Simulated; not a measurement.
# C₅H₉N: single points with varied inputs, part 2 of 2

Gaussian basis; the settings change from run to run.

## Step 6: SPW92/aug-pcseg-2

in.yaml reads:

```yaml
crystal:
  periodic: [false, false, false]
  atoms:
    - {symbol: C, position_ang: [-1.582997, -0.630118, 1.013730]}
    - {symbol: C, position_ang: [-0.677415, -0.544823, -0.200113]}
    - {symbol: C, position_ang: [0.645217, 0.181460, 0.067434]}
    - {symbol: C, position_ang: [1.567322, 0.173831, -1.149746]}
    - {symbol: C, position_ang: [0.395383, 1.552358, 0.504050]}
    - {symbol: N, position_ang: [0.188579, 2.635206, 0.831535]}
    - {symbol: H, position_ang: [-2.505269, -1.162559, 0.774214]}
    - {symbol: H, position_ang: [-1.854825, 0.364333, 1.375196]}
    - {symbol: H, position_ang: [-1.094762, -1.162506, 1.834615]}
    - {symbol: H, position_ang: [-1.191999, -0.038398, -1.022784]}
    - {symbol: H, position_ang: [-0.427486, -1.548558, -0.557704]}
    - {symbol: H, position_ang: [1.151807, -0.320009, 0.901329]}
    - {symbol: H, position_ang: [2.507226, 0.685682, -0.940071]}
    - {symbol: H, position_ang: [1.089997, 0.670361, -1.996749]}
    - {symbol: H, position_ang: [1.789240, -0.856258, -1.434947]}
basis:
  gaussian: {orbitals: aug-pcseg-2}
hamiltonian: {xc: {name: SPW92}}
```

On the command line:

```sh
$ dft run in.yaml --threads 2 --pin off --events-out ev --progress --plain --max-ram 32768MiB --backend cuda --devices 0, --max-vram 18GiB
```

Output:

```text
Functional definition: SPW92
  name "SPW92"
  cite "Dirac, Proc. Camb. Phil. Soc. 26, 376 (1930) doi:10.1017/S0305004100016108"
  cite "Slater, Phys. Rev. 81, 385 (1951) doi:10.1103/PhysRev.81.385"
  cite "Perdew & Wang, Phys. Rev. B 45, 13244 (1992) doi:10.1103/PhysRevB.45.13244"
  exchange = slater_x
  correlation = pw_c
1749 factors; their error is unknown
mean field evaluation 1: about -6738.5092 eV, gradient 1.0e2 eV
mean field evaluation 2: about -6698.7017 eV, gradient 1.5e2 eV
mean field evaluation 4: about -6761.1641 eV, gradient 1.6e1 eV
mean field evaluation 8: about -6761.6873 eV, gradient 4.2e-1 eV
mean field evaluation 16: about -6761.6018 eV, gradient 4.7e-4 eV
mean field -6761.60175143 eV, -248.4842811867 hartree, gradient 4.5e-5 eV, S^2 0.000000; 0 other end points of the search recorded, 0 dependent functions left out
reference -6761.60182039 eV, -248.4842837208 hartree; 23, 23 occupied and 460, 460 virtual orbitals, 1749 factors
Total energy: -6761.60182039 eV, -248.4842837208 hartree
```

Wall time 21 s (1 × H100 (card shared with other runs) with 2 threads of AMD EPYC 7R13, shared host); peak host memory 1 GiB.

## Step 7: B2GP-PLYP/def2-mTZVPP

in.yaml, as its differences from that of step 6:

```diff
@@ -19,3 +19,4 @@
 basis:
-  gaussian: {orbitals: aug-pcseg-2}
-hamiltonian: {xc: {name: SPW92}}
+  gaussian: {orbitals: def2-mTZVPP}
+hamiltonian: {xc: {name: B2GP-PLYP}}
+output: {forces: true}
```

On the command line:

```sh
$ dft run in.yaml --threads 2 --pin off --events-out ev --progress --plain --max-ram 32768MiB --backend cpu
```

Output, shortened:

```text
Functional definition: B2GP-PLYP
  name "B2GP-PLYP"
  cite "Karton, Tarnopolsky, Lamère, Schatz & Martin, J. Phys. Chem. A 112, 12868 (2008) doi:10.1021/jp801805p"
  cite "Becke, Phys. Rev. A 38, 3098 (1988) doi:10.1103/PhysRevA.38.3098"
  cite "Lee, Yang & Parr, Phys. Rev. B 37, 785 (1988) doi:10.1103/PhysRevB.37.785"
[...]
1526 factors; integrals over basis functions are off by at most 1.2e-3 eV
[...]
mean field -6804.78850651 eV, -250.0713651629 hartree, gradient 2.9e-6 eV, S^2 0.000000; 0 other end points of the search recorded, 0 dependent functions left out
6 core orbitals not correlated: weight in the atoms' cores, before any rotation towards them, 1.000 or more for the frozen orbitals, at most 0.000 for the correlated occupied ones
reference -6804.78863274 eV, -250.0713698016 hartree; 17, 17 occupied and 141, 141 virtual orbitals, 1526 factors
[...]
Atom 5 at     0.188579     2.635206     0.831535 Å, force    -0.157597     0.836320     0.253644 eV/Å
Atom 6 at    -2.505269    -1.162559     0.774214 Å, force     0.102367     0.055597     0.020313 eV/Å
Atom 7 at    -1.854825     0.364333     1.375196 Å, force     0.016946    -0.115701    -0.049009 eV/Å
Atom 8 at    -1.094762    -1.162506     1.834615 Å, force    -0.046140     0.057718    -0.102351 eV/Å
Atom 9 at    -1.191999    -0.038398    -1.022784 Å, force     0.049023    -0.045846     0.095703 eV/Å
Atom 10 at    -0.427486    -1.548558    -0.557704 Å, force    -0.034449     0.103169     0.051300 eV/Å
Atom 11 at     1.151807    -0.320009     0.901329 Å, force    -0.056036     0.054315    -0.110139 eV/Å
Atom 12 at     2.507226     0.685682    -0.940071 Å, force    -0.094261    -0.058514    -0.016578 eV/Å
Atom 13 at     1.089997     0.670361    -1.996749 Å, force     0.044473    -0.051001     0.092138 eV/Å
Atom 14 at     1.789240    -0.856258    -1.434947 Å, force    -0.019314     0.111578     0.030427 eV/Å
Dipole moment:     0.103344    -0.798453    -0.263486 e Å
```

It took 15 s on 2 threads of AMD EPYC 7R13, shared host; peak memory 0.61 GiB.

Largest force 0.888 eV/Å, dipole 4.07 D.

## Step 8: B3LYP/aug-cc-pVTZ

This run has charge +1, multiplicity 2.

in.yaml, as its differences from that of step 7:

```diff
@@ -19,4 +19,6 @@
 basis:
-  gaussian: {orbitals: def2-mTZVPP}
-hamiltonian: {xc: {name: B2GP-PLYP}}
+  gaussian: {orbitals: aug-cc-pVTZ}
+total_charge: 1
+magnetization: {spin_polarized: true, initial_magnetization: 1}
+hamiltonian: {xc: {name: B3LYP}}
 output: {forces: true}
```

On the command line:

```sh
$ dft run in.yaml --threads 2 --pin off --events-out ev --progress --plain --max-ram 32768MiB --backend cuda --devices 0, --max-vram 18GiB
```

Output, shortened:

```text
Functional definition: B3LYP
  name "B3LYP"
  cite "Stephens, Devlin, Chabalowski & Frisch, J. Phys. Chem. 98, 11623 (1994) doi:10.1021/j100096a001"
  cite "Becke, Phys. Rev. A 38, 3098 (1988) doi:10.1103/PhysRevA.38.3098"
  cite "Lee, Yang & Parr, Phys. Rev. B 37, 785 (1988) doi:10.1103/PhysRevB.37.785"
  cite "Vosko, Wilk & Nusair, Can. J. Phys. 58, 1200 (1980) doi:10.1139/p80-159"
[...]
1766 factors; their error is unknown
[...]
mean field -6813.23367681 eV, -250.3817194472 hartree, gradient 7.2e-6 eV, S^2 0.756334; 8 other end points of the search recorded, 0 dependent functions left out
[...]
reference -6813.23398241 eV, -250.3817306777 hartree; 23, 22 occupied and 460, 461 virtual orbitals, 1766 factors
Total energy: -6813.23398241 eV, -250.3817306777 hartree
Atom 0 at    -1.582997    -0.630118     1.013730 Å, force     1.064898     0.900100     0.178063 eV/Å
[...]
Atom 5 at     0.188579     2.635206     0.831535 Å, force    -0.513927     2.732029     0.824560 eV/Å
Atom 6 at    -2.505269    -1.162559     0.774214 Å, force    -0.187137    -0.379510    -0.225692 eV/Å
Atom 7 at    -1.854825     0.364333     1.375196 Å, force    -0.128869    -0.135792    -0.020120 eV/Å
Atom 8 at    -1.094762    -1.162506     1.834615 Å, force    -0.264236    -0.210692     0.054853 eV/Å
Atom 9 at    -1.191999    -0.038398    -1.022784 Å, force     0.355776     0.322254    -0.025586 eV/Å
Atom 10 at    -0.427486    -1.548558    -0.557704 Å, force     0.259810     0.171883     0.100108 eV/Å
Atom 11 at     1.151807    -0.320009     0.901329 Å, force    -0.433481    -0.327976     0.337866 eV/Å
Atom 12 at     2.507226     0.685682    -0.940071 Å, force     0.050920     0.186068     0.157852 eV/Å
Atom 13 at     1.089997     0.670361    -1.996749 Å, force     0.204100     0.062338    -0.083315 eV/Å
Atom 14 at     1.789240    -0.856258    -1.434947 Å, force    -0.063565     0.093349     0.061683 eV/Å
Dipole moment:     0.086634    -0.586937    -0.167233 e Å
```

Run time: 30 s. Hardware: 1 × H100 (card shared with other runs) with 2 threads of AMD EPYC 7R13, shared host; peak host memory 1.2 GiB.

Largest force 3.892 eV/Å, ⟨S²⟩ 0.756.

## Step 9: RPBE/cc-pVTZ-DK

in.yaml, as its differences from that of step 8:

```diff
@@ -19,6 +19,3 @@
 basis:
-  gaussian: {orbitals: aug-cc-pVTZ}
-total_charge: 1
-magnetization: {spin_polarized: true, initial_magnetization: 1}
-hamiltonian: {xc: {name: B3LYP}}
-output: {forces: true}
+  gaussian: {orbitals: cc-pVTZ-DK}
+hamiltonian: {xc: {name: RPBE}}
```

The command is unchanged.

Output:

```text
Functional definition: RPBE
  name "RPBE"
  cite "Hammer, Hansen & Nørskov, Phys. Rev. B 59, 7413 (1999) doi:10.1103/PhysRevB.59.7413"
  cite "Perdew, Burke & Ernzerhof, Phys. Rev. Lett. 77, 3865 (1996) doi:10.1103/PhysRevLett.77.3865"
  parameter kappa = 0.804
  parameter beta = 0.06672455060314922
  exchange = rpbe_x(kappa = kappa, mu = beta*pi^2/3)
  correlation = pbe_c(beta = beta)
1543 factors; their error is unknown
mean field evaluation 1: about -6811.0614 eV, gradient 8.4e1 eV
mean field evaluation 2: about -6790.7043 eV, gradient 1.2e2 eV
mean field evaluation 4: about -6826.4927 eV, gradient 2.0e1 eV
mean field evaluation 8: about -6827.3437 eV, gradient 3.4e-1 eV
mean field evaluation 16: about -6827.3093 eV, gradient 2.4e-4 eV
mean field -6827.30929433 eV, -250.8989888502 hartree, gradient 1.3e-5 eV, S^2 0.000000; 0 other end points of the search recorded, 0 dependent functions left out
reference -6827.30933709 eV, -250.8989904217 hartree; 23, 23 occupied and 283, 283 virtual orbitals, 1543 factors
Total energy: -6827.30933709 eV, -250.8989904217 hartree
Relativity: scalar
```

It took 18 s on 1 × H100 (card shared with other runs) with 2 threads of AMD EPYC 7R13, shared host; peak host memory 0.82 GiB.

## Step 10: B2PLYP/def2-mTZVPP

Options: coordinates scaled by 1.25.

in.yaml reads:

```yaml
crystal:
  periodic: [false, false, false]
  atoms:
    - {symbol: C, position_ang: [-1.978746, -0.787648, 1.267163]}
    - {symbol: C, position_ang: [-0.846769, -0.681028, -0.250142]}
    - {symbol: C, position_ang: [0.806521, 0.226824, 0.084293]}
    - {symbol: C, position_ang: [1.959152, 0.217288, -1.437183]}
    - {symbol: C, position_ang: [0.494229, 1.940447, 0.630063]}
    - {symbol: N, position_ang: [0.235724, 3.294007, 1.039419]}
    - {symbol: H, position_ang: [-3.131587, -1.453198, 0.967767]}
    - {symbol: H, position_ang: [-2.318532, 0.455416, 1.718995]}
    - {symbol: H, position_ang: [-1.368452, -1.453133, 2.293269]}
    - {symbol: H, position_ang: [-1.489999, -0.047997, -1.278480]}
    - {symbol: H, position_ang: [-0.534357, -1.935698, -0.697130]}
    - {symbol: H, position_ang: [1.439759, -0.400011, 1.126661]}
    - {symbol: H, position_ang: [3.134032, 0.857102, -1.175088]}
    - {symbol: H, position_ang: [1.362497, 0.837951, -2.495937]}
    - {symbol: H, position_ang: [2.236550, -1.070322, -1.793684]}
basis:
  gaussian: {orbitals: def2-mTZVPP}
hamiltonian: {xc: {name: B2PLYP}}
output: {forces: true}
```

On the command line:

```sh
$ dft run in.yaml --threads 2 --pin off --events-out ev --progress --plain --max-ram 32768MiB --backend cpu
```

Output, shortened:

```text
Functional definition: B2PLYP
  name "B2PLYP"
  cite "Grimme, J. Chem. Phys. 124, 034108 (2006) doi:10.1063/1.2148954"
  cite "Becke, Phys. Rev. A 38, 3098 (1988) doi:10.1103/PhysRevA.38.3098"
  cite "Lee, Yang & Parr, Phys. Rev. B 37, 785 (1988) doi:10.1103/PhysRevB.37.785"
[...]
1540 factors; integrals over basis functions are off by at most 9.8e-4 eV
[...]
mean field -6792.44759284 eV, -249.6178449505 hartree, gradient 1.7e-6 eV, S^2 0.000000; 0 other end points of the search recorded, 0 dependent functions left out; unrestricted orbitals would lower it
6 core orbitals not correlated: weight in the atoms' cores, before any rotation towards them, 1.000 or more for the frozen orbitals, at most 0.000 for the correlated occupied ones
reference -6792.44778581 eV, -249.6178520419 hartree; 17, 17 occupied and 141, 141 virtual orbitals, 1540 factors
[...]
Atom 5 at     0.235724     3.294007     1.039419 Å, force     2.150098   -11.299241    -3.420590 eV/Å
Atom 6 at    -3.131587    -1.453198     0.967767 Å, force     4.005607     2.234974     0.815972 eV/Å
Atom 7 at    -2.318532     0.455416     1.718995 Å, force     1.279526    -4.191990    -1.685556 eV/Å
Atom 8 at    -1.368452    -1.453133     2.293269 Å, force    -1.950920     2.251006    -3.603689 eV/Å
Atom 9 at    -1.489999    -0.047997    -1.278480 Å, force     2.193868    -2.010404     3.593918 eV/Å
Atom 10 at    -0.534357    -1.935698    -0.697130 Å, force    -0.918953     4.221407     1.651574 eV/Å
Atom 11 at     1.439759    -0.400011     1.126661 Å, force    -2.145158     2.259128    -3.482444 eV/Å
Atom 12 at     3.134032     0.857102    -1.175088 Å, force    -4.106530    -2.160382    -0.701747 eV/Å
Atom 13 at     1.362497     0.837951    -2.495937 Å, force     1.918046    -2.105099     3.742591 eV/Å
Atom 14 at     2.236550    -1.070322    -1.793684 Å, force    -1.067249     4.332657     1.382191 eV/Å
Dipole moment:     0.085263    -0.907964    -0.320740 e Å
```

Run time: 15 s. Hardware: 2 threads of AMD EPYC 7R13, shared host; peak memory 0.61 GiB.

Largest force 12.000 eV/Å, dipole 4.64 D.

## Step 11: All runs side by side

| level | charge | multiplicity | geometry | functions | energy (eV) | time |
| --- | --- | --- | --- | --- | --- | --- |
| wB97X-V/cc-pVDZ | 0 | 3 | relaxed, point charge | 129 | -6813.200 | 90 s |
| PBEsol/def2-TZVPD | 0 | 3 | relaxed | 303 | -6779.369 | 29 s |
| B3LYP5/aug-cc-pVDZ | 0 | 1 | relaxed, point charge | 219 | -6817.942 | 6.5 s |
| BHLYP/def2-TZVPP | 0 | 1 | shaken | 312 | -6814.925 | 22 s |
| SPW92/aug-pcseg-2 | 0 | 1 | relaxed | 483 | -6761.602 | 21 s |
| B2GP-PLYP/def2-mTZVPP | 0 | 1 | relaxed | 164 | -6815.073 | 15 s |
| B3LYP/aug-cc-pVTZ | 1 | 2 | relaxed | 483 | -6813.234 | 30 s |
| RPBE/cc-pVTZ-DK | 0 | 1 | relaxed | 306 | -6827.309 | 18 s |
| B2PLYP/def2-mTZVPP | 0 | 1 | scaled | 164 | -6802.222 | 15 s |

## Step 12: Summary of results

What follows sums up all 2 parts.

```
                                         quantity                      value
                                             runs                          9
                                         quickest  B3LYP5/aug-cc-pVDZ, 6.5 s
                                          slowest      wB97X-V/cc-pVDZ, 90 s
spread of total energies, same state and geometry                    65.7 eV
```

In words: wB97X-V/cc-pVDZ took 14 times as long as B3LYP5/aug-cc-pVDZ. The jobs differ in tasks and options as well as level. The totals spread over 66 eV; they can't be compared across methods or bases. At the PBE0-D4/def2-TZVP geometry and in the same state, runs without warnings or point charges leave forces up to 0.89 eV/Å (B2GP-PLYP/def2-mTZVPP), against 27.9 eV/Å where the atoms were moved.
